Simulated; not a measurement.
Relaxed bulk PbBrF:

```cif
data_structure
_symmetry_space_group_name_H-M 'P4/nmm:1'
_symmetry_Int_Tables_number 129
_cell_length_a 4.1575
_cell_length_b 4.1575
_cell_length_c 8.3973
_cell_angle_alpha 90.000
_cell_angle_beta 90.000
_cell_angle_gamma 90.000
_cell_volume 145.14
loop_
_atom_site_label
_atom_site_type_symbol
_atom_site_symmetry_multiplicity
_atom_site_Wyckoff_symbol
_atom_site_fract_x
_atom_site_fract_y
_atom_site_fract_z
_atom_site_occupancy
Pb1 Pb 2 c 0.00000 0.50000 0.18014 1
Br1 Br 2 c 0.00000 0.50000 0.66374 1
F1 F 2 a 0.50000 0.50000 0.00000 1
```

Miller indices refer to the conventional cell of P4/nmm (No. 129), a = 4.157 Å, b = 4.157 Å, c = 8.397 Å, α = 90.00°, β = 90.00°, γ = 90.00°. The bulk's gap is 2.68 eV.

The (001) slab of 9 planes, 13.8 Å thick with 15 Å of vacuum as cut; outer planes Pb (top) and Pb (bottom).

These are results of an electronic-structure code, DFT PBE, scalar-relativistic, plane waves, PAW, not measurements. Settings: cutoff 420 eV, Γ-centred mesh 7×7×1 on the computed 10-atom cell, Gaussian smearing of 0.05 eV; no spin polarisation. The cell repeats along c with a dipole correction in the vacuum.

The slab isn't stoichiometric (Pb2Br2F), so its surface energy depends on the chemical potentials and isn't given. This cut of an insulator is polar or leaves open shells, so the slab is metallic here; real surfaces compensate by reconstruction or adsorbates.

Results for the relaxed slab:

```yaml
Gap_of_the_slab_on_the_mesh: none (metal or semimetal)
Work_function: 3.59 eV
```

Relaxation lowers the energy by 0.067 J/m² a face; the largest move is 0.269 Å.

| plane (bottom to top) | atoms | spacing to next, bulk (Å) | relaxed (Å) | change (%) |
| --- | --- | --- | --- | --- |
| 1 | Pb | 1.311 | 1.042 | -20.5 |
| 2 | Br | 2.750 | 2.999 | +9.0 |
| 3 | Br | 1.311 | 1.334 | +1.7 |
| 4 | Pb | 1.513 | 1.511 | -0.1 |
| 5 | F2 | 1.513 | 1.511 | -0.1 |
| 6 | Pb | 1.311 | 1.334 | +1.7 |
| 7 | Br | 2.750 | 2.999 | +9.0 |
| 8 | Br | 1.311 | 1.042 | -20.5 |
| 9 | Pb |  |  |  |

Spin-orbit coupling is left out, which matters for the bands of heavy elements. Each cell of PbBrF holds layers, and where no dispersion correction was added their binding is poorly described. In some of the runs charge leaks into the vacuum, so their work functions can be off.

Timing: 7 of the runs behind this took 3.5 s to 2.8 min of wall time each (median 20 s), on one thread (processor not recorded). Of these: PBE cell relaxation (6 atoms), 20 s; PBE single point (2 runs, 6 to 10 atoms), 28 to 34 s each; PBE relaxation (10 atoms), 2.8 min. The times give a sense of scale, and aren't a controlled comparison. The program was a development build.
